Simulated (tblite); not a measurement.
# C4H10 (SMILES CCCC): GFN2-xTB

Aim: the response to a field of C4H10. Input form: a Python script.

The results are computed with tblite 0.8.0.

7 further runs of the same task are left out: 7 set aside as unsound or not needed.

## (1) The system as given

C4H10 has 14 atoms, charge 0, and is taken as a singlet. SMILES: `CCCC`. Geometry: relaxed at PBE0-D4/def2-TZVP. This is one conformer, not always the lowest.

Bond lengths: C1–C2 1.520 Å, C2–C3 1.524 Å, C3–C4 1.520 Å, C1–H5 1.092 Å, C1–H6 1.092 Å, C1–H7 1.094 Å, C2–H8 1.095 Å, C2–H9 1.097 Å, C3–H10 1.095 Å, C3–H11 1.097 Å, C4–H12 1.092 Å, C4–H13 1.092 Å, C4–H14 1.094 Å. Some angles: C1–C2–C3 114.0°, C2–C3–C4 114.0°, C1–C2–H8 109.1°, C1–C2–H9 109.5°, C3–C2–H8 108.8°, C3–C2–H9 109.1°, C2–C1–H5 111.9°, C2–C1–H6 111.2°, C2–C1–H7 111.0°, C2–C3–H10 108.8°.

## (2) The response to a field at GFN2-xTB

The input, molecule.xyz:

```xyz
14

C     -0.840000     0.796620     1.171050
C      0.298550    -0.186150     0.950140
C      0.896890    -0.137880    -0.450670
C     -0.068060    -0.550510    -1.550450
H     -1.692760     0.584040     0.522230
H     -1.198560     0.761460     2.202370
H     -0.517220     1.822020     0.966930
H      1.090590     0.013320     1.679630
H     -0.052350    -1.204840     1.154760
H      1.775930    -0.790240    -0.482010
H      1.264890     0.876190    -0.648100
H      0.421510    -0.550250    -2.527040
H     -0.924290     0.124810    -1.615070
H     -0.455120    -1.558610    -1.373770
```

The input, run.py:

```python
"""GFN2-xTB finite-field polarizability"""
import json
import numpy as np
from tblite.interface import Calculator
from tblite.library import ffi
from tblite.interface import symbols_to_numbers

symbols = list(map(str, np.loadtxt("molecule.xyz", skiprows=2, usecols=0, dtype=str, ndmin=1)))
numbers = np.array(symbols_to_numbers(symbols))
positions = np.loadtxt("molecule.xyz", skiprows=2, usecols=(1, 2, 3), ndmin=2) / 0.5291772

def dipole(field):
    xtb = Calculator("GFN2-xTB", numbers, positions, charge=0, uhf=0)
    xtb.set("verbosity", 0)
    xtb.set("accuracy", 0.01)
    xtb.add("electric-field", ffi.new("double[3]", list(field)))
    return xtb.singlepoint()

F = 0.001  # field step, atomic units
result = dipole([0.0, 0.0, 0.0])
alpha = np.array([(dipole(F * v).get('dipole') - dipole(-F * v).get('dipole')) / (2 * F) for v in np.eye(3)])
print(f"E = {result.get('energy'):.8f} Eh")
print("polarizability tensor (bohr^3)")
for row in alpha:
    print("".join(f"{v:12.4f}" for v in row))
w = np.linalg.eigvalsh((alpha + alpha.T) / 2)
print("principal values", np.round(w, 3), " isotropic %.3f" % w.mean())
out = {k: np.asarray(result.get(k)).tolist() for k in ("energy", "gradient", "charges", "dipole", "orbital-energies", "orbital-occupations")}
out.update(symbols=symbols, positions=(positions * 0.529177210903).tolist(), alpha=alpha.tolist())
json.dump(out, open("results.json", "w"))
```

Started as:

```console
$ python run.py
```

Q: Predict the results. Wanted: total energy; dipole moment; HOMO energy; LUMO energy; HOMO–LUMO gap; largest force on an atom; mean static polarisability.

Answer, from the run:

At GFN2-xTB:

```
                  quantity         value
              total energy  -13.66374 Eh
             dipole moment        0.03 D
               HOMO energy     -11.46 eV
               LUMO energy       2.68 eV
             HOMO–LUMO gap      14.15 eV
  largest force on an atom    0.396 eV/Å
mean static polarisability    25.7 bohr³
```

**Reading.** Mulliken charges run from -0.10 on C4 to +0.03 on H13. The largest force is 0.40 eV/Å: the shape isn't a stationary point for this species at this level. Experiment gives 54.1 bohr³ for the mean polarisability (NIST CCCBDB), so the computed value is 28.4 bohr³ (53 %) too low.

**Sources of the measured values.**

NIST CCCBDB quotes, for the gas: mean polarisability 54.12 bohr³.

Run time: the tblite run behind this (14 atoms in its input) took 0.12 s of wall time on one thread of Arm Neoverse V2. The host was shared with other jobs, which can slow a run.
